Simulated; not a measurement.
C3H5N, closed shell: a pair in one relaxed arrangement.

The input file, in.yaml:

```yaml
crystal:
  periodic: [false, false, false]
  atoms:
    - {symbol: C, position_ang: [0.575508, 0.414516, -1.186648]}
    - {symbol: C, position_ang: [-0.600705, -0.193943, -1.231769]}
    - {symbol: H, position_ang: [1.506048, -0.138709, -1.258430]}
    - {symbol: H, position_ang: [0.655869, 1.492046, -1.088540]}
    - {symbol: H, position_ang: [-1.531377, 0.360528, -1.172024]}
    - {symbol: H, position_ang: [-0.681295, -1.270196, -1.342696]}
    - {symbol: C, position_ang: [0.025066, -0.219271, 2.402917]}
    - {symbol: N, position_ang: [0.035847, -0.319529, 3.544608]}
    - {symbol: H, position_ang: [0.015041, -0.125544, 1.332580]}
basis:
  gaussian: {orbitals: "def2-TZVPPD.json"}
hamiltonian: {xc: {name: B3LYP}, dispersion: d4}
```

The basis file named in the input lies beside it (Basis Set Exchange, JSON).

Command:

```bash
dft run in.yaml --threads 4 --pin off --events-out ev --progress --plain --max-ram 9574MiB
```

Output of the program:

```
Functional definition: B3LYP
  name "B3LYP"
  cite "Stephens, Devlin, Chabalowski & Frisch, J. Phys. Chem. 98, 11623 (1994) doi:10.1021/j100096a001"
  cite "Becke, Phys. Rev. A 38, 3098 (1988) doi:10.1103/PhysRevA.38.3098"
  cite "Lee, Yang & Parr, Phys. Rev. B 37, 785 (1988) doi:10.1103/PhysRevB.37.785"
  cite "Vosko, Wilk & Nusair, Can. J. Phys. 58, 1200 (1980) doi:10.1139/p80-159"
  parameter a0 = 0.2
  parameter ax = 0.72
  parameter ac = 0.81
  exchange = (1 - a0 - ax)*slater_x + ax*b88_x + a0*exact_x
  correlation = (1 - ac)*vwn_rpa_c + ac*lyp_c
996 factors; their error is unknown
mean field evaluation 1: about -4673.4546 eV, gradient 6.5e1 eV
mean field evaluation 2: about -4663.5615 eV, gradient 9.0e1 eV
mean field evaluation 4: about -4682.8547 eV, gradient 4.3e0 eV
mean field evaluation 8: about -4682.8996 eV, gradient 3.4e-2 eV
mean field evaluation 16: about -4682.8889 eV, gradient 3.4e-5 eV
mean field -4682.88894607 eV, -172.0929945919 hartree, gradient 3.4e-5 eV, S^2 0.000000; 0 other end points of the search recorded, 0 dependent functions left out
reference -4682.88922395 eV, -172.0930048037 hartree; 15, 15 occupied and 218, 218 virtual orbitals, 996 factors
Total energy: -4683.04328598 eV, -172.0986664789 hartree
```

The lines “mean field evaluation” count trial sets of orbitals through the whole run, from several starts and some on an approximate energy, so they need not fall steadily or lie above the final value.

The run took about 2.3 s on 4 CPU threads of an Arm Neoverse V1 (shared host).
